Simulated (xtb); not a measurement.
xtb input (GFN2-xTB):

```bash
xtb mol.xyz --gfn 2 --sp --chrg 1 --uhf 1
```
mol.xyz:
```
3

O     -0.00000000    -0.00000000    -1.69736936
C     -0.00000000    -0.00000000    -0.56804329
S      0.00000000     0.00000000     1.06170091
```

Output:

```
-----------------------------------------------------------
     |                   =====================                   |
     |                           x T B                           |
     |                   =====================                   |
     |                         S. Grimme                         |
     |          Mulliken Center for Theoretical Chemistry        |
     |                    University of Bonn                     |
      -----------------------------------------------------------

   xtb is free software: you can redistribute it and/or modify it under
   the terms of the GNU Lesser General Public License as published by
   the Free Software Foundation, either version 3 of the License, or
   (at your option) any later version.

   xtb is distributed in the hope that it will be useful,
   but WITHOUT ANY WARRANTY; without even the implied warranty of
   MERCHANTABILITY or FITNESS FOR A PARTICULAR PURPOSE.  See the
   GNU Lesser General Public License for more details.

   Cite this work as:
   * C. Bannwarth, E. Caldeweyher, S. Ehlert, A. Hansen, P. Pracht,
     J. Seibert, S. Spicher, S. Grimme, WIREs Comput. Mol. Sci., 2020, 11,
     e01493. DOI: 10.1002/wcms.1493

   for GFN2-xTB:
   * C. Bannwarth, S. Ehlert and S. Grimme., J. Chem. Theory Comput., 2019,
     15, 1652-1671. DOI: 10.1021/acs.jctc.8b01176
   for GFN1-xTB:
   * S. Grimme, C. Bannwarth, P. Shushkov, J. Chem. Theory Comput., 2017,
     13, 1989-2009. DOI: 10.1021/acs.jctc.7b00118
   for GFN0-xTB:
   * P. Pracht, E. Caldeweyher, S. Ehlert, S. Grimme, ChemRxiv, 2019, preprint.
     DOI: 10.26434/chemrxiv.8326202.v1
   for GFN-FF:
   * S. Spicher and S. Grimme, Angew. Chem. Int. Ed., 2020, 59, 15665-15673.
     DOI: 10.1002/anie.202004239

   for ALPB and GBSA implicit solvation:
   * S. Ehlert, M. Stahn, S. Spicher, S. Grimme, J. Chem. Theory Comput.,
     2021, 17, 4250-4261. DOI: 10.1021/acs.jctc.1c00471

   for ddCOSMO and CPCM-X implicit solvation:
   * M. Stahn, S. Ehlert, S. Grimme, J. Phys. Chem. A,
     2023, XX, XXXX-XXXX. DOI: 10.1021/acs.jpca.3c04382

   for DFT-D4:
   * E. Caldeweyher, C. Bannwarth and S. Grimme, J. Chem. Phys., 2017,
     147, 034112. DOI: 10.1063/1.4993215
   * E. Caldeweyher, S. Ehlert, A. Hansen, H. Neugebauer, S. Spicher,
     C. Bannwarth and S. Grimme, J. Chem. Phys., 2019, 150, 154122.
     DOI: 10.1063/1.5090222
   * E. Caldeweyher, J.-M. Mewes, S. Ehlert and S. Grimme, Phys. Chem. Chem. Phys.
     2020, 22, 8499-8512. DOI: 10.1039/D0CP00502A

   for sTDA-xTB:
   * S. Grimme and C. Bannwarth, J. Chem. Phys., 2016, 145, 054103.
     DOI: 10.1063/1.4959605

   in the mass-spec context:
   * V. Asgeirsson, C. Bauer and S. Grimme, Chem. Sci., 2017, 8, 4879.
[...]
         7        1.5000           -0.7014528             -19.0875
         8        1.5000           -0.7014528             -19.0875 (HOMO)
         9                         -0.5409992             -14.7213 (LUMO)
        10                         -0.5409992             -14.7213
        11                         -0.4446749             -12.1002
        12                         -0.2820886              -7.6760
        13                         -0.2820886              -7.6760
       ...                                ...                  ...
        17                          0.8625960              23.4724
      -------------------------------------------------------------
                  HL-Gap            0.1604536 Eh            4.3662 eV
             Fermi-level           -0.6613394 Eh          -17.9960 eV

 SCC (total)                   0 d,  0 h,  0 min,  0.002 sec
 SCC setup                      ...        0 min,  0.000 sec (  2.917%)
 Dispersion                     ...        0 min,  0.000 sec (  1.064%)
 classical contributions        ...        0 min,  0.000 sec (  0.519%)
 integral evaluation            ...        0 min,  0.000 sec ( 13.564%)
 iterations                     ...        0 min,  0.001 sec ( 55.167%)
 molecular gradient             ...        0 min,  0.000 sec ( 20.579%)
 printout                       ...        0 min,  0.000 sec (  5.695%)

         :::::::::::::::::::::::::::::::::::::::::::::::::::::
         ::                     SUMMARY                     ::
         :::::::::::::::::::::::::::::::::::::::::::::::::::::
         :: total energy              -8.875396925358 Eh    ::
         :: gradient norm              0.026486349666 Eh/a0 ::
         :: HOMO-LUMO gap              4.366163780422 eV    ::
         ::.................................................::
         :: SCC energy                -8.970175780988 Eh    ::
         :: -> isotropic ES            0.147970802523 Eh    ::
         :: -> anisotropic ES         -0.005749025840 Eh    ::
         :: -> anisotropic XC          0.001522040066 Eh    ::
         :: -> dispersion             -0.001012925046 Eh    ::
         :: repulsion energy           0.094778855630 Eh    ::
         :: add. restraining           0.000000000000 Eh    ::
         :: total charge               1.000000000000 e     ::
         :::::::::::::::::::::::::::::::::::::::::::::::::::::

           -------------------------------------------------
          |                Property Printout                |
           -------------------------------------------------

    * Orbital Energies and Occupations

         #    Occupation            Energy/Eh            Energy/eV
      -------------------------------------------------------------
         1        2.0000           -1.0641914             -28.9581
         2        2.0000           -1.0375636             -28.2335
         3        2.0000           -0.9061700             -24.6581
         4        2.0000           -0.8909884             -24.2450
         5        2.0000           -0.8909884             -24.2450
         6        2.0000           -0.8112178             -22.0744
         7        1.5000           -0.7014528             -19.0875
         8        1.5000           -0.7014528             -19.0875 (HOMO)
         9                         -0.5409992             -14.7213 (LUMO)
        10                         -0.5409992             -14.7213
        11                         -0.4446749             -12.1002
        12                         -0.2820886              -7.6760
        13                         -0.2820886              -7.6760
        14                         -0.2045000              -5.5647
        15                         -0.2045000              -5.5647
Note: The following floating-point exceptions are signalling: IEEE_DENORMAL
normal termination of xtb
        16                          0.1744185               4.7462
        17                          0.8625960              23.4724
      -------------------------------------------------------------
                  HL-Gap            0.1604536 Eh            4.3662 eV
             Fermi-level           -0.6613394 Eh          -17.9960 eV

     #   Z          covCN         q      C6AA      α(0)
     1   8 O        0.859     0.100    13.835     4.987
     2   6 C        1.832     0.260    25.165     8.105
     3  16 S        0.979     0.639   116.056    18.221

 Mol. C6AA /au·bohr⁶  :        377.403467
 Mol. C8AA /au·bohr⁸  :      14085.580957
 Mol. α(0) /au        :         31.312427

Wiberg/Mayer (AO) data.
largest (>0.10) Wiberg bond orders for each atom

 ---------------------------------------------------------------------------
     #   Z sym  total        # sym  WBO       # sym  WBO       # sym  WBO
 ---------------------------------------------------------------------------
     1   8 O    2.566 --     2 C    2.327     3 S    0.239
     2   6 C    3.856 --     1 O    2.327     3 S    1.529
     3  16 S    1.768 --     2 C    1.529     1 O    0.239
 ---------------------------------------------------------------------------

Topologies differ in total number of bonds
Writing topology from bond orders to xtbtopo.mol

molecular dipole:
                 x           y           z       tot (Debye)
 q only:        0.000       0.000       0.680
   full:        0.000       0.000       0.742       1.885
molecular quadrupole (traceless):
                xx          xy          yy          xz          yz          zz
 q only:       -1.953       0.000      -1.953       0.000       0.000       3.906
  q+dip:       -1.889       0.000      -1.889      -0.000       0.000       3.778
   full:       -1.186      -0.000      -1.186       0.000       0.000       2.372

           -------------------------------------------------
          | TOTAL ENERGY               -8.875396925358 Eh   |
          | GRADIENT NORM               0.026486349666 Eh/α |
          | HOMO-LUMO GAP               4.366163780422 eV   |
           -------------------------------------------------

------------------------------------------------------------------------
------------------------------------------------------------------------
 total:
 SCF:
```
